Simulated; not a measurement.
**BSiH₂ (doublet): wB97M-V, B2PLYP, RPA-PBE over a scan of the scale of all distances, cc-pVDZ**

How well do these functionals follow the top wave-function level for BSiH₂ (doublet) over a scan of the scale of all distances?

Computed with an electronic-structure code, Gaussian basis. Level: cc-pVDZ, all electrons in the functionals, frozen cores in the correlation of double hybrids and RPA.

Plan: wB97M-V, B2PLYP, RPA-PBE, at 0.881; 1.000; 1.127; 1.304; 1.528; 1.722; 2.035; 2.430.

14 further runs of the same task are left out: 1 for a mislabelled method, 9 that didn't finish, 4 set aside as unsound or not needed.

### Step 1. The geometry

The geometry derives from a PBE0/def2-TZVP stationary point (not a proven minimum). All distances are scaled together.

4 atoms, charge 0, spin multiplicity 2.

Atoms are counted from 1 here; the program's logs count them from 0.

Bond lengths: Si1–B2 1.954 Å, Si1–H3 1.501 Å, Si1–H4 1.501 Å. Angles: B2–Si1–H3 102.8°, B2–Si1–H4 102.8°, H3–Si1–H4 107.0°.

No dispersion term is added; wB97M-V holds VV10 nonlocal correlation.

The geometry shown and the zero of energy belong to the point 1.000. The yardstick, RCCSDT(Q), and other wave-function levels (R restricted, U unrestricted, valence and pair active spaces) come from earlier runs.

### Step 2. wB97M-V, 0.881

The input, in.yaml:

```yaml
crystal:
  periodic: [false, false, false]
  atoms:
    - {symbol: Si, position_ang: [-0.074886, 0.000000, 0.435468]}
    - {symbol: B, position_ang: [0.077945, -0.000001, -1.279085]}
    - {symbol: H, position_ang: [0.625311, -1.063224, 0.792641]}
    - {symbol: H, position_ang: [0.625312, 1.063225, 0.792639]}
basis:
  gaussian: {orbitals: cc-pVDZ}
magnetization: {spin_polarized: true, initial_magnetization: 1}
hamiltonian: {xc: {name: wB97M-V}}
output: {orbitals: {seedname: orbitals}}
```

The run is started by

```
$ dft run in.yaml --threads 1 --pin off --events-out ev --progress --plain --max-ram 2393MiB
```

Output, shortened:

```text
Functional definition: wB97M-V
  name "wB97M-V"
  cite "Mardirossian & Head-Gordon, J. Chem. Phys. 144, 214110 (2016) doi:10.1063/1.4952647"
  cite "Becke, J. Chem. Phys. 107, 8554 (1997) doi:10.1063/1.475007"
  cite "Vydrov & Van Voorhis, J. Chem. Phys. 133, 244103 (2010) doi:10.1063/1.3521275"
  # Of w^i u^j: cxij and so on, Table III.
[...]
  gx(w, u) = 1 - cx + cx01*u + cx10*w
  gss(w, u) = css00 + css04*u^4 + css10*w + css20*w^2 + css43*w^4*u^3
  gos(w, u) = cos00 + cos10*w + (cos20 + cos21*u)*w^2 + (cos60 + cos61*u)*w^6
[...]
      + integral(e_c_pw_mod_opposite_spin*gos(b97_w_opposite, b97_u_opposite)) + vv10(b, c)
402 factors; integrals over basis functions are off by at most 8.2e-4 eV
149 factors; integrals over basis functions are off by at most 2.5e-6 eV
[...]
mean field -8578.65744395 eV, -315.2598462424 hartree, gradient 3.8e-5 eV, S^2 0.763784; 2 other end points of the search recorded, 0 dependent functions left out
reference -8578.65747631 eV, -315.2598474316 hartree; 11, 10 occupied and 31, 32 virtual orbitals, 402 factors
Total energy: -8578.65747631 eV, -315.2598474316 hartree
```

It took 5.5 s on 1 thread of Intel Xeon 6975P-C, shared host.

From the report: ⟨S²⟩ of the determinant 0.764 (pure doublet: 0.75).

### Step 3. wB97M-V, 1.000

The input, in.yaml:

```yaml
crystal:
  periodic: [false, false, false]
  atoms:
    - {symbol: Si, position_ang: [-0.085001, 0.000000, 0.494288]}
    - {symbol: B, position_ang: [0.088473, -0.000001, -1.451856]}
    - {symbol: H, position_ang: [0.709774, -1.206838, 0.899706]}
    - {symbol: H, position_ang: [0.709775, 1.206839, 0.899704]}
basis:
  gaussian: {orbitals: cc-pVDZ}
magnetization: {spin_polarized: true, initial_magnetization: 1}
hamiltonian: {xc: {name: wB97M-V}}
output: {forces: true, orbitals: {seedname: orbitals}}
```

The command is unchanged.

Output:

```text
Functional definition: wB97M-V
  name "wB97M-V"
  cite "Mardirossian & Head-Gordon, J. Chem. Phys. 144, 214110 (2016) doi:10.1063/1.4952647"
  cite "Becke, J. Chem. Phys. 107, 8554 (1997) doi:10.1063/1.475007"
  cite "Vydrov & Van Voorhis, J. Chem. Phys. 133, 244103 (2010) doi:10.1063/1.3521275"
  # Of w^i u^j: cxij and so on, Table III.
  parameter omega = 0.3/bohr
  parameter cx = 0.15
  parameter cx01 = 1.007
  parameter cx10 = 0.259
  parameter css00 = 0.443
  parameter css04 = -1.437
  parameter css10 = -4.535
  parameter css20 = -3.390
  parameter css43 = 4.278
  parameter cos00 = 1.000
  parameter cos10 = 1.358
  parameter cos20 = 2.924
  parameter cos21 = -8.812
  parameter cos60 = -1.390
  parameter cos61 = 9.142
  parameter b = 6.0
  parameter c = 0.01
  gx(w, u) = 1 - cx + cx01*u + cx10*w
  gss(w, u) = css00 + css04*u^4 + css10*w + css20*w^2 + css43*w^4*u^3
  gos(w, u) = cos00 + cos10*w + (cos20 + cos21*u)*w^2 + (cos60 + cos61*u)*w^6
  exchange = spin_sum(e_x_unif_sr(omega)*gx(b97_w, b97_u_x)) + cx*exact_x_sr(omega) + exact_x_lr(omega)
  correlation = spin_sum(e_c_pw_mod_same_spin*gss(b97_w, b97_u_same))
      + integral(e_c_pw_mod_opposite_spin*gos(b97_w_opposite, b97_u_opposite)) + vv10(b, c)
402 factors; integrals over basis functions are off by at most 9.7e-4 eV
149 factors; integrals over basis functions are off by at most 3.9e-6 eV
mean field evaluation 1: about -8579.3456 eV, gradient 6.1e0 eV
mean field evaluation 2: about -8579.6500 eV, gradient 4.5e0 eV
mean field evaluation 4: about -8579.8488 eV, gradient 3.3e-1 eV
mean field evaluation 8: about -8579.8858 eV, gradient 6.9e-2 eV
mean field evaluation 16: about -8579.8863 eV, gradient 3.4e-3 eV
mean field evaluation 32: about -8579.8468 eV, gradient 5.3e-1 eV
mean field -8579.88625409 eV, -315.3050041821 hartree, gradient 2.9e-5 eV, S^2 0.757289; 3 other end points of the search recorded, 0 dependent functions left out
the calculation of the forces begins
reference -8579.88628754 eV, -315.3050054115 hartree; 11, 10 occupied and 31, 32 virtual orbitals, 402 factors
Total energy: -8579.88628754 eV, -315.3050054115 hartree
Atom 0 at    -0.085001     0.000000     0.494288 Å, force    -0.141566     0.000000     0.088626 eV/Å
Atom 1 at     0.088473    -0.000001    -1.451856 Å, force     0.020579    -0.000000    -0.127856 eV/Å
Atom 2 at     0.709774    -1.206838     0.899706 Å, force     0.060494    -0.068436     0.019615 eV/Å
Atom 3 at     0.709775     1.206839     0.899704 Å, force     0.060494     0.068435     0.019615 eV/Å
Dipole moment:    -0.064232     0.000000     0.060266 e Å
```

Wall time 7 s (1 thread of Intel Xeon 6975P-C, shared host).

From the report: ⟨S²⟩ of the determinant 0.757 (pure doublet: 0.75).

### Step 4. wB97M-V, 1.127

The input, in.yaml:

```yaml
crystal:
  periodic: [false, false, false]
  atoms:
    - {symbol: Si, position_ang: [-0.095796, 0.000001, 0.557062]}
    - {symbol: B, position_ang: [0.099709, -0.000001, -1.636242]}
    - {symbol: H, position_ang: [0.799915, -1.360106, 1.013968]}
    - {symbol: H, position_ang: [0.799916, 1.360107, 1.013966]}
basis:
  gaussian: {orbitals: cc-pVDZ}
magnetization: {spin_polarized: true, initial_magnetization: 1}
hamiltonian: {xc: {name: wB97M-V}}
output: {forces: true, orbitals: {seedname: orbitals}}
```

The command is unchanged.

Output:

```text
Functional definition: wB97M-V
  name "wB97M-V"
  cite "Mardirossian & Head-Gordon, J. Chem. Phys. 144, 214110 (2016) doi:10.1063/1.4952647"
  cite "Becke, J. Chem. Phys. 107, 8554 (1997) doi:10.1063/1.475007"
  cite "Vydrov & Van Voorhis, J. Chem. Phys. 133, 244103 (2010) doi:10.1063/1.3521275"
  # Of w^i u^j: cxij and so on, Table III.
  parameter omega = 0.3/bohr
  parameter cx = 0.15
  parameter cx01 = 1.007
  parameter cx10 = 0.259
  parameter css00 = 0.443
  parameter css04 = -1.437
  parameter css10 = -4.535
  parameter css20 = -3.390
  parameter css43 = 4.278
  parameter cos00 = 1.000
  parameter cos10 = 1.358
  parameter cos20 = 2.924
  parameter cos21 = -8.812
  parameter cos60 = -1.390
  parameter cos61 = 9.142
  parameter b = 6.0
  parameter c = 0.01
  gx(w, u) = 1 - cx + cx01*u + cx10*w
  gss(w, u) = css00 + css04*u^4 + css10*w + css20*w^2 + css43*w^4*u^3
  gos(w, u) = cos00 + cos10*w + (cos20 + cos21*u)*w^2 + (cos60 + cos61*u)*w^6
  exchange = spin_sum(e_x_unif_sr(omega)*gx(b97_w, b97_u_x)) + cx*exact_x_sr(omega) + exact_x_lr(omega)
  correlation = spin_sum(e_c_pw_mod_same_spin*gss(b97_w, b97_u_same))
      + integral(e_c_pw_mod_opposite_spin*gos(b97_w_opposite, b97_u_opposite)) + vv10(b, c)
406 factors; integrals over basis functions are off by at most 9.9e-4 eV
149 factors; integrals over basis functions are off by at most 9.8e-6 eV
mean field evaluation 1: about -8578.4736 eV, gradient 7.1e0 eV
mean field evaluation 2: about -8578.8902 eV, gradient 5.9e0 eV
mean field evaluation 4: about -8579.2418 eV, gradient 3.9e-1 eV
mean field evaluation 8: about -8579.2763 eV, gradient 1.2e-1 eV
mean field evaluation 16: about -8579.2796 eV, gradient 7.7e-3 eV
mean field evaluation 32: about -8579.2515 eV, gradient 1.0e0 eV
mean field -8579.27963815 eV, -315.2827114575 hartree, gradient 5.3e-5 eV, S^2 0.786833; 3 other end points of the search recorded, 0 dependent functions left out
the calculation of the forces begins
reference -8579.27967277 eV, -315.2827127295 hartree; 11, 10 occupied and 31, 32 virtual orbitals, 406 factors
Total energy: -8579.27967277 eV, -315.2827127295 hartree
Atom 0 at    -0.095796     0.000001     0.557062 Å, force     1.969836    -0.000001    -0.303698 eV/Å
Atom 1 at     0.099709    -0.000001    -1.636242 Å, force    -0.095020     0.000001     1.314213 eV/Å
Atom 2 at     0.799915    -1.360106     1.013968 Å, force    -0.937407     1.714810    -0.505259 eV/Å
Atom 3 at     0.799916     1.360107     1.013966 Å, force    -0.937409    -1.714810    -0.505256 eV/Å
Dipole moment:    -0.104257     0.000000    -0.009673 e Å
```

Run time: 5.5 s. Hardware: 1 thread of Intel Xeon 6975P-C, shared host.

From the report: ⟨S²⟩ of the determinant 0.787 (pure doublet: 0.75).

From 1.000: +14.0 kcal/mol.

### Step 5. wB97M-V, 1.304

The input, in.yaml:

```yaml
crystal:
  periodic: [false, false, false]
  atoms:
    - {symbol: Si, position_ang: [-0.110842, 0.000001, 0.644551]}
    - {symbol: B, position_ang: [0.115369, -0.000002, -1.893220]}
    - {symbol: H, position_ang: [0.925545, -1.573717, 1.173216]}
    - {symbol: H, position_ang: [0.925546, 1.573718, 1.173214]}
basis:
  gaussian: {orbitals: cc-pVDZ}
magnetization: {spin_polarized: true, initial_magnetization: 1}
hamiltonian: {xc: {name: wB97M-V}}
output: {forces: true, orbitals: {seedname: orbitals}}
```

The command is unchanged.

Output:

```text
Functional definition: wB97M-V
  name "wB97M-V"
  cite "Mardirossian & Head-Gordon, J. Chem. Phys. 144, 214110 (2016) doi:10.1063/1.4952647"
  cite "Becke, J. Chem. Phys. 107, 8554 (1997) doi:10.1063/1.475007"
  cite "Vydrov & Van Voorhis, J. Chem. Phys. 133, 244103 (2010) doi:10.1063/1.3521275"
  # Of w^i u^j: cxij and so on, Table III.
  parameter omega = 0.3/bohr
  parameter cx = 0.15
  parameter cx01 = 1.007
  parameter cx10 = 0.259
  parameter css00 = 0.443
  parameter css04 = -1.437
  parameter css10 = -4.535
  parameter css20 = -3.390
  parameter css43 = 4.278
  parameter cos00 = 1.000
  parameter cos10 = 1.358
  parameter cos20 = 2.924
  parameter cos21 = -8.812
  parameter cos60 = -1.390
  parameter cos61 = 9.142
  parameter b = 6.0
  parameter c = 0.01
  gx(w, u) = 1 - cx + cx01*u + cx10*w
  gss(w, u) = css00 + css04*u^4 + css10*w + css20*w^2 + css43*w^4*u^3
  gos(w, u) = cos00 + cos10*w + (cos20 + cos21*u)*w^2 + (cos60 + cos61*u)*w^6
  exchange = spin_sum(e_x_unif_sr(omega)*gx(b97_w, b97_u_x)) + cx*exact_x_sr(omega) + exact_x_lr(omega)
  correlation = spin_sum(e_c_pw_mod_same_spin*gss(b97_w, b97_u_same))
      + integral(e_c_pw_mod_opposite_spin*gos(b97_w_opposite, b97_u_opposite)) + vv10(b, c)
406 factors; integrals over basis functions are off by at most 1.3e-3 eV
149 factors; integrals over basis functions are off by at most 1.3e-5 eV
mean field evaluation 1: about -8576.0897 eV, gradient 8.3e0 eV
mean field evaluation 2: about -8576.8113 eV, gradient 6.8e0 eV
mean field evaluation 4: about -8577.3384 eV, gradient 5.8e-1 eV
mean field evaluation 8: about -8577.3674 eV, gradient 1.4e-1 eV
mean field evaluation 16: about -8577.3702 eV, gradient 4.8e-3 eV
mean field evaluation 32: about -8576.6022 eV, gradient 3.2e0 eV
mean field -8577.37023346 eV, -315.2125421292 hartree, gradient 3.6e-5 eV, S^2 0.778742; 4 other end points of the search recorded, 0 dependent functions left out
the calculation of the forces begins
reference -8577.37027011 eV, -315.2125434761 hartree; 11, 10 occupied and 31, 32 virtual orbitals, 406 factors
Total energy: -8577.37027011 eV, -315.2125434761 hartree
Atom 0 at    -0.110842     0.000001     0.644551 Å, force     2.703373    -0.000001    -0.189305 eV/Å
Atom 1 at     0.115369    -0.000002    -1.893220 Å, force    -0.085042     0.000001     1.684327 eV/Å
Atom 2 at     0.925545    -1.573717     1.173216 Å, force    -1.309165     2.402137    -0.747513 eV/Å
Atom 3 at     0.925546     1.573718     1.173214 Å, force    -1.309166    -2.402137    -0.747509 eV/Å
Dipole moment:    -0.178086    -0.000000    -0.331982 e Å
```

Run time: 4.9 s. Hardware: 1 thread of Intel Xeon 6975P-C, shared host.

From the report: ⟨S²⟩ of the determinant 0.779 (pure doublet: 0.75).

From 1.000: +58.0 kcal/mol.

### Step 6. wB97M-V, 1.528

The input, in.yaml:

```yaml
crystal:
  periodic: [false, false, false]
  atoms:
    - {symbol: Si, position_ang: [-0.129882, 0.000001, 0.755272]}
    - {symbol: B, position_ang: [0.135187, -0.000002, -2.218436]}
    - {symbol: H, position_ang: [1.084534, -1.844049, 1.374750]}
    - {symbol: H, position_ang: [1.084536, 1.844050, 1.374747]}
basis:
  gaussian: {orbitals: cc-pVDZ}
magnetization: {spin_polarized: true, initial_magnetization: 1}
hamiltonian: {xc: {name: wB97M-V}}
output: {forces: true, orbitals: {seedname: orbitals}}
```

Launched as before.

Output:

```text
Functional definition: wB97M-V
  name "wB97M-V"
  cite "Mardirossian & Head-Gordon, J. Chem. Phys. 144, 214110 (2016) doi:10.1063/1.4952647"
  cite "Becke, J. Chem. Phys. 107, 8554 (1997) doi:10.1063/1.475007"
  cite "Vydrov & Van Voorhis, J. Chem. Phys. 133, 244103 (2010) doi:10.1063/1.3521275"
  # Of w^i u^j: cxij and so on, Table III.
  parameter omega = 0.3/bohr
  parameter cx = 0.15
  parameter cx01 = 1.007
  parameter cx10 = 0.259
  parameter css00 = 0.443
  parameter css04 = -1.437
  parameter css10 = -4.535
  parameter css20 = -3.390
  parameter css43 = 4.278
  parameter cos00 = 1.000
  parameter cos10 = 1.358
  parameter cos20 = 2.924
  parameter cos21 = -8.812
  parameter cos60 = -1.390
  parameter cos61 = 9.142
  parameter b = 6.0
  parameter c = 0.01
  gx(w, u) = 1 - cx + cx01*u + cx10*w
  gss(w, u) = css00 + css04*u^4 + css10*w + css20*w^2 + css43*w^4*u^3
  gos(w, u) = cos00 + cos10*w + (cos20 + cos21*u)*w^2 + (cos60 + cos61*u)*w^6
  exchange = spin_sum(e_x_unif_sr(omega)*gx(b97_w, b97_u_x)) + cx*exact_x_sr(omega) + exact_x_lr(omega)
  correlation = spin_sum(e_c_pw_mod_same_spin*gss(b97_w, b97_u_same))
      + integral(e_c_pw_mod_opposite_spin*gos(b97_w_opposite, b97_u_opposite)) + vv10(b, c)
402 factors; integrals over basis functions are off by at most 1.2e-3 eV
149 factors; integrals over basis functions are off by at most 1.9e-5 eV
mean field evaluation 1: about -8572.7754 eV, gradient 9.8e0 eV
mean field evaluation 2: about -8573.7361 eV, gradient 8.9e0 eV
mean field evaluation 4: about -8574.7871 eV, gradient 1.1e0 eV
mean field evaluation 8: about -8574.8642 eV, gradient 9.9e-2 eV
mean field evaluation 16: about -8574.8662 eV, gradient 1.8e-2 eV
mean field evaluation 32: about -8574.8663 eV, gradient 6.2e-5 eV
mean field -8574.86631837 eV, -315.1205249469 hartree, gradient 2.2e-6 eV, S^2 0.783089; 5 other end points of the search recorded, 0 dependent functions left out
the calculation of the forces begins
reference -8574.86635764 eV, -315.1205263901 hartree; 11, 10 occupied and 31, 32 virtual orbitals, 402 factors
Total energy: -8574.86635764 eV, -315.1205263901 hartree
Atom 0 at    -0.129882     0.000001     0.755272 Å, force     2.488303    -0.000001     0.469297 eV/Å
Atom 1 at     0.135187    -0.000002    -2.218436 Å, force     0.010937     0.000001     1.064754 eV/Å
Atom 2 at     1.084534    -1.844049     1.374750 Å, force    -1.249619     2.298323    -0.767028 eV/Å
Atom 3 at     1.084536     1.844050     1.374747 Å, force    -1.249621    -2.298322    -0.767024 eV/Å
Dipole moment:    -0.353240    -0.000000    -0.693042 e Å
```

Wall time 8.5 s (1 thread of Intel Xeon 6975P-C, shared host).

From the report: ⟨S²⟩ of the determinant 0.783 (pure doublet: 0.75).

From 1.000: +115.8 kcal/mol.

### Step 7. wB97M-V, 1.722

The input, in.yaml:

```yaml
crystal:
  periodic: [false, false, false]
  atoms:
    - {symbol: Si, position_ang: [-0.146372, 0.000001, 0.851164]}
    - {symbol: B, position_ang: [0.152350, -0.000002, -2.500096]}
    - {symbol: H, position_ang: [1.222231, -2.078175, 1.549293]}
    - {symbol: H, position_ang: [1.222232, 2.078177, 1.549290]}
basis:
  gaussian: {orbitals: cc-pVDZ}
magnetization: {spin_polarized: true, initial_magnetization: 1}
hamiltonian: {xc: {name: wB97M-V}}
output: {forces: true, orbitals: {seedname: orbitals}}
```

The command is unchanged.

Output:

```text
Functional definition: wB97M-V
  name "wB97M-V"
  cite "Mardirossian & Head-Gordon, J. Chem. Phys. 144, 214110 (2016) doi:10.1063/1.4952647"
  cite "Becke, J. Chem. Phys. 107, 8554 (1997) doi:10.1063/1.475007"
  cite "Vydrov & Van Voorhis, J. Chem. Phys. 133, 244103 (2010) doi:10.1063/1.3521275"
  # Of w^i u^j: cxij and so on, Table III.
  parameter omega = 0.3/bohr
  parameter cx = 0.15
  parameter cx01 = 1.007
  parameter cx10 = 0.259
  parameter css00 = 0.443
  parameter css04 = -1.437
  parameter css10 = -4.535
  parameter css20 = -3.390
  parameter css43 = 4.278
  parameter cos00 = 1.000
  parameter cos10 = 1.358
  parameter cos20 = 2.924
  parameter cos21 = -8.812
  parameter cos60 = -1.390
  parameter cos61 = 9.142
  parameter b = 6.0
  parameter c = 0.01
  gx(w, u) = 1 - cx + cx01*u + cx10*w
  gss(w, u) = css00 + css04*u^4 + css10*w + css20*w^2 + css43*w^4*u^3
  gos(w, u) = cos00 + cos10*w + (cos20 + cos21*u)*w^2 + (cos60 + cos61*u)*w^6
  exchange = spin_sum(e_x_unif_sr(omega)*gx(b97_w, b97_u_x)) + cx*exact_x_sr(omega) + exact_x_lr(omega)
  correlation = spin_sum(e_c_pw_mod_same_spin*gss(b97_w, b97_u_same))
      + integral(e_c_pw_mod_opposite_spin*gos(b97_w_opposite, b97_u_opposite)) + vv10(b, c)
406 factors; integrals over basis functions are off by at most 8.3e-4 eV
149 factors; integrals over basis functions are off by at most 2.1e-5 eV
mean field evaluation 1: about -8569.9117 eV, gradient 1.1e1 eV
mean field evaluation 2: about -8562.3222 eV, gradient 3.2e1 eV
mean field evaluation 4: about -8572.6856 eV, gradient 2.4e0 eV
mean field evaluation 8: about -8573.0328 eV, gradient 2.0e-1 eV
mean field evaluation 16: about -8573.1072 eV, gradient 6.9e-1 eV
mean field evaluation 32: about -8573.1059 eV, gradient 2.4e-1 eV
mean field evaluation 64: about -8573.1169 eV, gradient 1.8e-5 eV
mean field -8573.11685672 eV, -315.0562334172 hartree, gradient 1.8e-5 eV, S^2 1.279430; 6 other end points of the search recorded, 0 dependent functions left out
the calculation of the forces begins
reference -8573.11689799 eV, -315.0562349339 hartree; 11, 10 occupied and 31, 32 virtual orbitals, 406 factors
Total energy: -8573.11689799 eV, -315.0562349339 hartree
Atom 0 at    -0.146372     0.000001     0.851164 Å, force     1.864638    -0.000000     0.417422 eV/Å
Atom 1 at     0.152350    -0.000002    -2.500096 Å, force     0.007341     0.000001     0.710539 eV/Å
Atom 2 at     1.222231    -2.078175     1.549293 Å, force    -0.935989     1.598167    -0.563982 eV/Å
Atom 3 at     1.222232     2.078177     1.549290 Å, force    -0.935990    -1.598167    -0.563979 eV/Å
Dipole moment:    -0.405834    -0.000000    -0.738865 e Å
```

Run time: 11 s. Hardware: 1 thread of Intel Xeon 6975P-C, shared host.

From the report: ⟨S²⟩ of the determinant 1.279 (pure doublet: 0.75). The determinant is far from a pure spin state, so its energy mixes those of several spin states (harmless only where they are near-degenerate, as at dissociation).

From 1.000: +156.1 kcal/mol.

(Part 1 of 3 ends here.)
